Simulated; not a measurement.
SnTe (rock salt, space group No. 225), DFT-r²SCAN with PAW potentials, all energies at zero smearing, with the estimated change up to a 700 eV cutoff added, with one set of potentials and settings (totals compare only within such a set). Cell of 2 atoms (1 Sn, 1 Te): -13034.131 eV.

```csv
element,reference phase,E (eV/atom)
Sn,"Fd-3m, 2 atoms in the cell",-6038.7047
Te,"P3_121, 3 atoms in the cell",-6994.9041
```

Formation energy per atom, worked out: (-13034.131 − 1×(-6038.7047) − 1×(-6994.9041))/2 = -0.261 eV/atom (-25 kJ per mol of atoms), at 0 K, without zero-point energy or fitted corrections.

Measured, for comparison: ΔH_f (eV/atom) -0.31 [room temperature; 298 K; as given in Amanda Wang, Ryan Kingsbury, Matthew McDermott et al., Scientific Reports (2021), doi:10.1038/s41598-021-94550-5] against -0.26. The calculation is for a static lattice.

Space group Fm-3m (rock salt). The r²SCAN relaxation kept the symmetry of its start. The references are the lowest solids computed at this level, not always the standard phases. Scalar-relativistic: spin–orbit coupling is off unless named, which matters more the heavier the elements.

Potentials: the earlier of the program's two PAW sets. The files were generated under PBE; for other functionals the program regenerates the frozen cores, and for LDA and PBEsol the local potential too.
